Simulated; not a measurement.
According to the unnamed program at the r²SCAN level (PAW), ZrSe2 in the CdI2 type structure (P-3m1) relaxes to a = 3.811 Å, c = 6.415 Å. Zr has 6 nearest neighbours from 2.70 Å (octahedral); Se has 3 nearest neighbours from 2.70 Å (trigonal pyramidal). Its formation energy from the elements is -1581 meV/atom, with no fitted shifts.

It is gapped at this level: 0.76 eV (indirect). The valence maximum lies at Γ and the conduction minimum at L (3 equivalent valleys).

Measured, for comparison: gap (eV) 1.18 [fundamental, indirect; temperature not stated; sources disagree; as given in Miłosz Rybak, Tomasz Woźniak, Magdalena Birowska et al., Nanomaterials (2022), arXiv:2210.12074] against 0.76 (no spin–orbit coupling); a (Å) 3.770 [temperature not stated; as given in Torbjörn Björkman, The Journal of Chemical Physics (2014), arXiv:1406.2436] against 3.811; c (Å) 6.122 [temperature not stated; as given in Torbjörn Björkman, The Journal of Chemical Physics (2014), arXiv:1406.2436] against 6.415. The calculation is for a static lattice.

The cell was relaxed with r²SCAN under the symmetry of its start. The run is not spin-polarised. A crystal of weakly bound layers computed without a dispersion correction: the cell and the soft elastic constants depend strongly on that. The references are the lowest solids computed at this level, not always the standard phases. Spin–orbit coupling is left out wherever it is not named.

Potentials: the later of the program's two PAW sets.
